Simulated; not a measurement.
Sb2Te3 in space group R-3m (No. 166; Sb on 6c, Te on 6c, Te on 3a), PBE in a plane-wave PAW code, all energies at zero smearing, with the estimated change up to a 700 eV cutoff added, with one set of potentials and settings (totals compare only within such a set). Cell of 5 atoms (2 Sb, 3 Te): -33909.505 eV.

```
element              reference phase  E (eV/atom)
-------  ---------------------------  -----------
Sb         R-3m, 2 atoms in the cell   -6484.4916
Te       P3_221, 3 atoms in the cell   -6979.9590
```

Formation energy per atom, worked out: (-33909.505 − 2×(-6484.4916) − 3×(-6979.9590))/5 = -0.129 eV/atom (-12 kJ per mol of atoms), at 0 K, without zero-point energy or fitted corrections.

Measured, for comparison: ΔH_f (eV/atom) -0.12 [room temperature; 298 K; as given in Amanda Wang, Ryan Kingsbury, Matthew McDermott et al., Scientific Reports (2021), doi:10.1038/s41598-021-94550-5] against -0.13. The calculation is for a static lattice.

The PBE relaxation kept the symmetry of its start. A crystal of weakly bound layers computed without a dispersion correction: the cell and the soft elastic constants depend strongly on that. The references are the lowest solids computed at this level, not always the standard phases. Scalar-relativistic: spin–orbit coupling is off unless named, which matters more the heavier the elements.

Potentials: the later of the program's two PAW sets.
